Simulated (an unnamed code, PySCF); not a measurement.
System: PH₂ (charge 0, doublet). SMILES: [PH2]
Structure (B3LYP-D3(BJ)/def2-TZVP (unnamed code) minimum search):
```
P
H 1 1.4234
H 1 1.4234 2 91.73
```
Charge 0, spin multiplicity 2.

B3LYP/6-31G* beside other levels, property by property. Set-up: six Cartesian d functions in 6-31G* and its kin unless marked 5d; open shells spin-unrestricted; valence correlation only; non-relativistic; each state is the SCF solution reached for its charge and spin; no spin-orbit coupling; atomisation electronic, to ground-state atoms; dispersion terms only where a functional's name holds one. CBS marks a two-point X^-3 extrapolation of the correlation energy; Hartree-Fock from the larger set (for Q and 5 zeta extrapolated as (X+1)exp(-9√X)). First-principles rows: single points at B3LYP-D3(BJ) geometries (unnamed code), with unscaled harmonic terms from B3LYP/6-31G* at its own minima, enthalpies of formation by atomisation with measured atoms. Anions need diffuse functions, which STO-3G, LANL2DZ, def2-SVP, cc-pVDZ and Pople sets without + lack.

Measured values: G2/97 table in ASE (Curtiss et al.); they hold spin-orbit and core effects, anharmonicity. Coupled cluster (unnamed code) is a level with limits of its own, used here on species with T1 under 0.025 (0.045 for open shells) and stable references: (a) CCSD(T)/CBS(aug-cc-pV(T+d)Z,aug-cc-pV(Q+d)Z); (b) CCSD(T)/CBS(cc-pV(Q+d)Z,cc-pV(5+d)Z).

```
property                                        B3LYP/6-31G* (unnamed code)  PBE/6-31G* (unnamed code)  M06-2X/6-31G* (5d) (PySCF)  PBE/def2-TZVPD (unnamed code)            to compare with
----------------------------------------------  ---------------------  -------------------  --------------------------  -----------------------  -------------------------
enthalpy of formation at 298 K (kcal/mol)                        32.1                 35.4                        34.0                     31.6              33.1 measured
vertical electron affinity to the singlet (eV)                   0.65                 0.63                        0.71                     0.98   1.26 coupled cluster (a)
atomisation energy (kcal/mol)                                   154.1                150.8                       152.3                    154.6  154.1 coupled cluster (b)
```

As the rows show:
- enthalpy of formation at 298 K: B3LYP/6-31G* lies 1.0 kcal/mol below the measured value.
- vertical electron affinity to the singlet: B3LYP/6-31G* lies 0.61 eV below coupled cluster.
- atomisation energy: B3LYP/6-31G* equals coupled cluster.

The properties are those with a value to compare with, at most eight drawn at random. No case is left out for the size of its miss. Left out are saddle points of the reference geometry, anions that the best level run finds unbound, excited spin states, species near biochemistry, cases with under five habitual levels, runs that failed or whose electronic state is in doubt, and table entries that another table contradicts.
